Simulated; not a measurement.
**AlNH2+ (quartet): one geometry, many settings**

What do other methods and options give for AlNH2+ (quartet) at this geometry, and how long do they take?

The runs use an electronic-structure code, Gaussian basis; the settings change from run to run.

38 further runs of the same task are left out: 13 for a known fault of the program, 11 that didn't finish, 14 set aside as unsound or not needed.

## 1. The geometry

The geometry is a PBE0/def2-TZVP stationary point (not a proven minimum) of the parent state, kept for this charge and spin.

4 atoms, charge 1, spin multiplicity 4.

Atoms are counted from 1 here; the program's logs count them from 0.

Bond lengths: Al1–N2 1.882 Å, Al1–H3 1.583 Å, Al1–H4 1.583 Å. Angles: N2–Al1–H3 118.0°, N2–Al1–H4 118.0°, H3–Al1–H4 123.9°.

Coordinates:

```xyz
4
AlH2N
Al    0.00000    0.00000    0.57826
N     0.00000    0.00000   -1.30418
H     0.00000    1.39694    1.32193
H     0.00000   -1.39694    1.32193
```

## 2. NEVPT2(5,7)/cc-pVDZ

in.yaml reads:

```yaml
crystal:
  periodic: [false, false, false]
  atoms:
    - {symbol: Al, position_ang: [0.000000, 0.000000, 0.578264]}
    - {symbol: N, position_ang: [0.000000, 0.000000, -1.304184]}
    - {symbol: H, position_ang: [0.000000, 1.396938, 1.321934]}
    - {symbol: H, position_ang: [0.000000, -1.396938, 1.321934]}
basis:
  gaussian: {orbitals: cc-pVDZ}
total_charge: 1
magnetization: {spin_polarized: false, initial_magnetization: 3}
correlation: {method: sc_nevpt2, electrons: outside_noble_gas, active_space: {window: {electrons: 5, orbitals: 7}}}
scf: {lower_state_search: off}
```

Run with:

```console
> dft run in.yaml --threads 1 --pin off --events-out ev --progress --plain --max-ram 2393MiB
```

Log:

```text
Functional definition: HF
  name "HF"
  cite "Fock, Z. Phys. 61, 126 (1930) doi:10.1007/BF01340294"
  parent pbe
  exchange = exact_x
  correlation = 0
these checks for a lower state are left out or cut short: stability, starts, cluster_reference, orbital_swaps, neighbouring_geometries, increment
402 factors; integrals over basis functions are off by at most 9.3e-4 eV
mean field evaluation 1: about -8076.9898 eV, gradient 3.1e1 eV
mean field evaluation 2: about -8076.9922 eV, gradient 3.1e1 eV
mean field evaluation 4: about -8082.4375 eV, gradient 7.5e0 eV
mean field evaluation 8: about -8084.5868 eV, gradient 7.5e0 eV
mean field evaluation 16: about -8085.5171 eV, gradient 4.7e-4 eV
mean field -8085.51705829 eV, -297.1372713318 hartree, gradient 1.7e-6 eV, S^2 3.750000; 0 other end points of the search recorded, 0 dependent functions left out
reference -8085.51705829 eV, -297.1372713318 hartree; 12, 9 occupied and 30, 33 virtual orbitals, 402 factors
state -8086.24781290 eV, -297.1641260683 hartree
state -8086.24781290 eV, -297.1641260683 hartree; corrected -8089.12193291 eV, -297.2697480307 hartree
Total energy: -8089.12193291 eV, -297.2697480307 hartree
Checks for a lower state left out: stability, starts, cluster_reference, orbital_swaps, neighbouring_geometries, increment
```

Wall time 0.66 s (1 thread of Arm Neoverse V2, shared host).

From the report: 130 determinants; active occupations 1.96, 1.00, 1.00, 1.00, 0.03, 0.01, 0.01.

## 3. NEVPT2(3,4)/cc-pVDZ

Changes to in.yaml since step 2:

```diff
@@ -11,3 +11,3 @@
 magnetization: {spin_polarized: false, initial_magnetization: 3}
-correlation: {method: sc_nevpt2, electrons: outside_noble_gas, active_space: {window: {electrons: 5, orbitals: 7}}}
-scf: {lower_state_search: off}
+correlation: {method: sc_nevpt2, electrons: outside_noble_gas, active_space: {window: {electrons: 3, orbitals: 4}, states: [{multiplicity: 4, weights: [1, 0.5, 1, 0.5]}], root: 0}}
+output: {forces: true}
```

Same command.

Log (excerpt; [...] marks lines left out):

```text
Functional definition: HF
  name "HF"
  cite "Fock, Z. Phys. 61, 126 (1930) doi:10.1007/BF01340294"
  parent pbe
[...]
772 factors; integrals over basis functions are off by at most 1.6e-7 eV
[...]
mean field -8085.51712358 eV, -297.1372737311 hartree, gradient 1.7e-6 eV, S^2 3.750000; 1 other end points of the search recorded, 0 dependent functions left out
reference -8085.51712358 eV, -297.1372737311 hartree; 12, 9 occupied and 30, 33 virtual orbitals, 772 factors
state -8083.83741747 eV, -297.0755456701 hartree
state -8073.99343474 eV, -296.7137859773 hartree
state -8073.79386133 eV, -296.7064517897 hartree
state -8072.92351346 eV, -296.6744670955 hartree
state -8083.83741747 eV, -297.0755456701 hartree; corrected -8089.52089985 eV, -297.2844097954 hartree
state -8073.99343474 eV, -296.7137859773 hartree; corrected -8079.79229221 eV, -296.9268900587 hartree
state -8073.79386133 eV, -296.7064517897 hartree; corrected -8079.02464558 eV, -296.8986795655 hartree
state -8072.92351346 eV, -296.6744670955 hartree; corrected -8078.64884207 eV, -296.8848690413 hartree
[...]
Total energy: -8089.52089985 eV, -297.2844097954 hartree
Atom 0 at     0.000000     0.000000     0.578264 Å, force    -0.000000    -0.000000     2.998340 eV/Å
Atom 1 at     0.000000     0.000000    -1.304184 Å, force     0.000000     0.000000    -1.910360 eV/Å
Atom 2 at     0.000000     1.396938     1.321934 Å, force    -0.000000     0.244180    -0.543990 eV/Å
Atom 3 at     0.000000    -1.396938     1.321934 Å, force     0.000000    -0.244180    -0.543990 eV/Å
Dipole moment:     0.000000     0.000000     0.001790 e Å
```

Wall time 1.3 s (1 thread of Arm Neoverse V2, shared host).

From the report: 2 determinants; active occupations (of the averaged states) 0.83, 0.83, 0.67, 0.67.

## 4. MRCISD+Q(relaxed)(5,7)/6-31G

in.yaml reads:

```yaml
crystal:
  periodic: [false, false, false]
  atoms:
    - {symbol: Al, position_ang: [0.000000, 0.000000, 0.578264]}
    - {symbol: N, position_ang: [0.000000, 0.000000, -1.304184]}
    - {symbol: H, position_ang: [0.000000, 1.396938, 1.321934]}
    - {symbol: H, position_ang: [0.000000, -1.396938, 1.321934]}
basis:
  gaussian: {orbitals: 6-31G}
total_charge: 1
magnetization: {spin_polarized: false, initial_magnetization: 3}
correlation: {method: fic_mrcisd_q_relaxed, electrons: outside_noble_gas, active_space: {window: {electrons: 5, orbitals: 7}}}
```

Same command.

Log (excerpt; [...] marks lines left out):

```text
Functional definition: HF
  name "HF"
  cite "Fock, Z. Phys. 61, 126 (1930) doi:10.1007/BF01340294"
  parent pbe
[...]
334 factors; integrals over basis functions are off by at most 1.5e-4 eV
[...]
mean field -8084.18205699 eV, -297.0882109388 hartree, gradient 1.1e-6 eV, S^2 3.750000; 2 other end points of the search recorded, 0 dependent functions left out
reference -8084.18205699 eV, -297.0882109388 hartree; 12, 9 occupied and 14, 17 virtual orbitals, 334 factors
state -8084.90550352 eV, -297.1147971087 hartree
contracted CI cycle   1: correlation 0.00000000 eV, 0.0000000000 hartree, residual 8.43e0 eV
contracted CI cycle   2: correlation -1.49674757 eV, -0.0550044587 hartree, residual 2.23e0 eV
contracted CI cycle   3: correlation -1.62488024 eV, -0.0597132473 hartree, residual 1.07e0 eV
contracted CI cycle   4: correlation -1.65332208 eV, -0.0607584659 hartree, residual 4.59e-1 eV
[...]
contracted CI cycle   6: correlation -1.77818026 eV, -0.0653469194 hartree, residual 1.16e-1 eV
contracted CI cycle   7: correlation -1.77850707 eV, -0.0653589294 hartree, residual 6.03e-2 eV
contracted CI cycle   8: correlation -1.77859145 eV, -0.0653620301 hartree, residual 2.88e-2 eV
contracted CI cycle   9: correlation -1.77861610 eV, -0.0653629362 hartree, residual 1.93e-2 eV
contracted CI cycle  10: correlation -1.77862586 eV, -0.0653632946 hartree, residual 1.06e-2 eV
contracted CI cycle  11: correlation -1.77862918 eV, -0.0653634167 hartree, residual 5.77e-3 eV
contracted CI cycle  12: correlation -1.77863006 eV, -0.0653634491 hartree, residual 2.66e-3 eV
contracted CI cycle  13: correlation -1.77863024 eV, -0.0653634557 hartree, residual 1.34e-3 eV
state -8084.79430545 eV, -297.1107106547 hartree; corrected -8086.66115928 eV, -297.1793162678 hartree
state -8084.90550352 eV, -297.1147971087 hartree; corrected -8086.66557005 eV, -297.1794783604 hartree
[...]
Total energy: -8086.66557005 eV, -297.1794783604 hartree
```

Wall time 3.7 s (1 thread of Arm Neoverse V2, shared host).

From the report: 68 determinants; active occupations 1.99, 1.00, 1.00, 1.00, 0.01, 0.00, 0.00.

## 5. BCCD on ROHF/cc-pVDZ

Changes to in.yaml since step 4:

```diff
@@ -8,5 +8,6 @@
 basis:
-  gaussian: {orbitals: 6-31G}
+  gaussian: {orbitals: cc-pVDZ}
 total_charge: 1
 magnetization: {spin_polarized: false, initial_magnetization: 3}
-correlation: {method: fic_mrcisd_q_relaxed, electrons: outside_noble_gas, active_space: {window: {electrons: 5, orbitals: 7}}}
+correlation: {method: bccd, electrons: outside_noble_gas}
+output: {forces: true}
```

The command is unchanged.

Log (excerpt; [...] marks lines left out):

```text
Functional definition: HF
  name "HF"
  cite "Fock, Z. Phys. 61, 126 (1930) doi:10.1007/BF01340294"
  parent pbe
[...]
402 factors; integrals over basis functions are off by at most 9.3e-4 eV
[...]
mean field -8085.51705829 eV, -297.1372713318 hartree, gradient 1.7e-6 eV, S^2 3.750000; 2 other end points of the search recorded, 0 dependent functions left out
determinant -8085.51705829 eV, -297.1372713318 hartree, with singles and doubles -8089.99941511 eV, -297.3019949068 hartree
determinant -8082.64396451 eV, -297.0316870830 hartree, with singles and doubles -8088.00388660 eV, -297.2286605865 hartree
6 core orbitals not correlated: weight in the atoms' cores, before any rotation towards them, 1.000 or more for the frozen orbitals, at most 0.000 for the correlated occupied ones
reference -8085.51705829 eV, -297.1372713318 hartree; 6, 3 occupied and 30, 33 virtual orbitals, 402 factors
second order -3.43296550 eV of doubles, -0.05963520 eV of singles
cycle   1  -4.48229625 eV  change    6.1e-5 eV  update   8.8e-3
[...]
cycle  11  -4.47660027 eV  change   -6.2e-7 eV  update   2.6e-6
[...]
Total energy: -8089.99365856 eV, -297.3017833572 hartree
Atom 0 at     0.000000     0.000000     0.578264 Å, force    -0.000000     0.000000     4.467271 eV/Å
Atom 1 at     0.000000     0.000000    -1.304184 Å, force     0.000000     0.000000    -3.032374 eV/Å
Atom 2 at     0.000000     1.396938     1.321934 Å, force    -0.000000     0.140126    -0.717449 eV/Å
Atom 3 at     0.000000    -1.396938     1.321934 Å, force    -0.000000    -0.140126    -0.717449 eV/Å
Dipole moment:     0.000000    -0.000000    -0.249903 e Å
```

It took 2.6 s on 1 thread of Arm Neoverse V2, shared host.

From the report: correlation -4.4766 eV; largest double amplitude 0.04.

## 6. BCCD on ROHF/cc-pVDZ

Changes to in.yaml since step 5:

```diff
@@ -11,3 +11,2 @@
 magnetization: {spin_polarized: false, initial_magnetization: 3}
-correlation: {method: bccd, electrons: outside_noble_gas}
-output: {forces: true}
+correlation: {method: bccd, electrons: valence}
```

The command is unchanged.

Log (excerpt; [...] marks lines left out):

```text
Functional definition: HF
  name "HF"
  cite "Fock, Z. Phys. 61, 126 (1930) doi:10.1007/BF01340294"
  parent pbe
[...]
402 factors; integrals over basis functions are off by at most 9.3e-4 eV
[...]
mean field -8085.51705829 eV, -297.1372713318 hartree, gradient 1.7e-6 eV, S^2 3.750000; 2 other end points of the search recorded, 0 dependent functions left out
determinant -8085.51705829 eV, -297.1372713318 hartree, with singles and doubles -8089.99941511 eV, -297.3019949068 hartree
determinant -8082.64396451 eV, -297.0316870830 hartree, with singles and doubles -8088.00388660 eV, -297.2286605865 hartree
6 core orbitals not correlated: weight in the atoms' cores, before any rotation towards them, 1.000 or more for the frozen orbitals, at most 0.000 for the correlated occupied ones
reference -8085.51705829 eV, -297.1372713318 hartree; 6, 3 occupied and 30, 33 virtual orbitals, 402 factors
second order -3.43296550 eV of doubles, -0.05963520 eV of singles
cycle   1  -4.48229624 eV  change    6.1e-5 eV  update   8.8e-3
[...]
cycle  10  -4.47659966 eV  change    3.8e-6 eV  update   6.1e-6
Total energy: -8089.99365795 eV, -297.3017833350 hartree
```

Wall time 1.4 s (1 thread of Arm Neoverse V2, shared host).

From the report: correlation -4.4766 eV; largest double amplitude 0.04.

## 7. All runs side by side

Where basis and cores are those of an earlier UCCSDT(Q)/cc-pVDZ run (-8090.1016 eV), and the state is the same kind, the miss against it is given.

```csv
level,correlated,functions,energy (eV),from UCCSDT(Q) (meV),time
"NEVPT2(5,7)/cc-pVDZ",outside noble gas,42,-8089.1219,979.7,0.66 s
"NEVPT2(3,4)/cc-pVDZ (lowest root of an average)",outside noble gas,42,-8089.5209,,1.3 s
"MRCISD+Q(relaxed)(5,7)/6-31G",outside noble gas,26,-8086.6656,,3.7 s
BCCD on ROHF/cc-pVDZ,outside noble gas,42,-8089.9937,108.0,2.6 s
BCCD on ROHF/cc-pVDZ,valence,42,-8089.9937,108.0,1.4 s
```

## 8. Results

```
quantity                                value
    runs                                    5
quickest          NEVPT2(5,7)/cc-pVDZ, 0.66 s
 slowest  MRCISD+Q(relaxed)(5,7)/6-31G, 3.7 s
```

**Reading.** Total energies in different bases, with other cores or another treatment of relativity can't be set against each other. MRCISD+Q(relaxed)(5,7)/6-31G took 6 times as long as NEVPT2(5,7)/cc-pVDZ; the jobs differ in more than the method. Among the correlated runs with a miss given, it spans +108 to +980 meV.
